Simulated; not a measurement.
# AlSiH (triplet): inputs that go wrong at scale of all distances = 1.767

3 inputs are run for AlSiH (triplet) as typed; the log has to tell whether the result can be used and what must change.

The runs use an electronic-structure code, Gaussian basis; the settings change from run to run.

14 further runs of the same task are left out: 11 that didn't finish, 3 set aside as unsound or not needed.

## (1) The system

The geometry derives from a PBE0/def2-TZVP stationary point (not a proven minimum). All distances are scaled together.

3 atoms, charge 0, spin multiplicity 3.

Atoms are counted from 1 here; the program's logs count them from 0.

No contacts short enough for the rule that draws bonds.

## (2) Try 1

in.yaml reads:

```yaml
crystal:
  periodic: [false, false, false]
  atoms:
    - {symbol: Si, position_ang: [0.000000, -0.063543, 2.059283]}
    - {symbol: Al, position_ang: [0.000000, -0.020839, -2.164361]}
    - {symbol: H, position_ang: [0.000000, 2.328416, 0.557367]}
basis:
  gaussian: {orbitals: def2-SVP}
magnetization: {spin_polarized: false, initial_magnetization: 2}
correlation: {method: sc_nevpt2, electrons: valence, active_space: {window: {electrons: 4, orbitals: 4}, places: [1, 2]}}
```

Command:

```
> dft run in.yaml --threads 1 --pin off --events-out ev --progress --plain --max-ram 2393MiB
```

What it wrote:

```text
Error: invalid value for `correlation.active_space`: name one of window, places and ras
```

Wall time 0.03 s (1 thread of Arm Neoverse V1, shared host).

Diagnosis: The run was refused. The active space is defined twice. To mend it, keep one definition.

## (3) Try 2

in.yaml reads:

```yaml
crystal:
  periodic: [false, false, false]
  atoms:
    - {symbol: Si, position_ang: [0.000000, -0.063543, 2.059283]}
    - {symbol: Al, position_ang: [0.000000, -0.020839, -2.164361]}
    - {symbol: H, position_ang: [0.000000, 2.328416, 0.557367]}
basis:
  gaussian: {orbitals: 6-31G}
magnetization: {spin_polarized: false, initial_magnetization: 2}
correlation: {method: fic_mrcisd_q, electrons: valence, active_space: {window: {electrons: 5, orbitals: 4}}}
scf: {lower_state_search: off}
```

The command is unchanged.

What it wrote:

```text
Functional definition: HF
  name "HF"
  cite "Fock, Z. Phys. 61, 126 (1930) doi:10.1007/BF01340294"
  parent pbe
  exchange = exact_x
  correlation = 0
these checks for a lower state are left out or cut short: stability, starts, cluster_reference, orbital_swaps, neighbouring_geometries, increment
310 factors; integrals over basis functions are off by at most 2.6e-4 eV
mean field evaluation 1: about -14452.7854 eV, gradient 7.8e0 eV
mean field evaluation 2: about -14452.7860 eV, gradient 7.8e0 eV
mean field evaluation 4: about -14453.5300 eV, gradient 1.2e0 eV
mean field evaluation 8: about -14453.5856 eV, gradient 3.4e-1 eV
mean field -14453.59340835 eV, -531.1597607594 hartree, gradient 8.5e-6 eV, S^2 2.000000; 0 other end points of the search recorded, 0 dependent functions left out
reference -14453.59340835 eV, -531.1597607594 hartree; 15, 13 occupied and 13, 15 virtual orbitals, 310 factors
Error: 5 electrons in 4 orbitals form no window around the highest filled level of the reference
```

Wall time 0.15 s (1 thread of Arm Neoverse V1, shared host).

What is wrong: The run stopped with an error. The active window can't be built from these electrons and orbitals. Fix: choose counts that fit the spin, the electrons and the basis.

## (4) Try 3

in.yaml reads:

```yaml
crystal:
  periodic: [false, false, false]
  atoms:
    - {symbol: Si, position_ang: [0.000000, -0.063543, 2.059283]}
    - {symbol: Al, position_ang: [0.000000, -0.020839, -2.164361]}
    - {symbol: H, position_ang: [0.000000, 2.328416, 0.557367]}
basis:
  gaussian: {orbitals: "6-31++G**"}
magnetization: {spin_polarized: false, initial_magnetization: 2}
correlation: {method: sc_nevpt2, electrons: outside_noble_gas, active_space: {window: {electrons: 14, orbitals: 14}}}
scf: {lower_state_search: full}
```

Same command.

What it wrote:

```text
Functional definition: HF
  name "HF"
  cite "Fock, Z. Phys. 61, 126 (1930) doi:10.1007/BF01340294"
  parent pbe
  exchange = exact_x
  correlation = 0
425 factors; integrals over basis functions are off by at most 6.1e-4 eV
mean field evaluation 1: about -14453.1198 eV, gradient 7.6e0 eV
mean field evaluation 2: about -14453.1277 eV, gradient 7.6e0 eV
mean field evaluation 4: about -14453.8666 eV, gradient 8.9e-1 eV
mean field evaluation 8: about -14453.8939 eV, gradient 3.6e-1 eV
mean field evaluation 16: about -14453.9011 eV, gradient 2.7e-6 eV
mean field evaluation 32: about -14453.1762 eV, gradient 6.0e-6 eV
mean field evaluation 64: about -14453.1132 eV, gradient 2.5e-1 eV
mean field evaluation 96: about -14452.7945 eV, gradient 2.0e-6 eV
mean field evaluation 128: about -14452.9166 eV, gradient 2.8e0 eV
mean field evaluation 160: about -14453.8186 eV, gradient 7.2e-1 eV
mean field evaluation 192: about -14452.9286 eV, gradient 6.2e-1 eV
mean field evaluation 224: about -14441.9768 eV, gradient 2.6e1 eV
mean field evaluation 256: about -14452.9371 eV, gradient 2.0e-2 eV
mean field evaluation 288: about -14452.6906 eV, gradient 8.0e-1 eV
mean field evaluation 320: about -14445.8069 eV, gradient 2.3e1 eV
mean field evaluation 352: about -14452.6398 eV, gradient 4.8e-1 eV
mean field evaluation 384: about -14452.8974 eV, gradient 2.6e-2 eV
mean field -14453.90105343 eV, -531.1710665075 hartree, gradient 2.9e-6 eV, S^2 2.000000; 26 other end points of the search recorded, 0 dependent functions left out
reference -14453.90105343 eV, -531.1710665075 hartree; 15, 13 occupied and 37, 39 virtual orbitals, 425 factors
Error: with vectors over 11778624 determinants and the model space of their search the run needs 4.09 GiB of the host's memory, and 2.33 GiB are given
refused for memory
```

Run time: 3.7 s. Hardware: 1 thread of Arm Neoverse V1, shared host.

**Diagnosis.** The program refused it for memory. The method needs more than --max-ram allows. 

## (5) Summary

```
try                    level                ended                                                               cause    time
  1     NEVPT2(4,4)/def2-SVP              refused                                   the active space is defined twice  0.03 s
  2      MRCISD+Q(5,4)/6-31G  stopped by an error  the active window can't be built from these electrons and orbitals  0.15 s
  3  NEVPT2(14,14)/6-31++G**        out of memory                         the method needs more than --max-ram allows   3.7 s
```

1 refused, 1 stopped by an error, 1 out of memory.
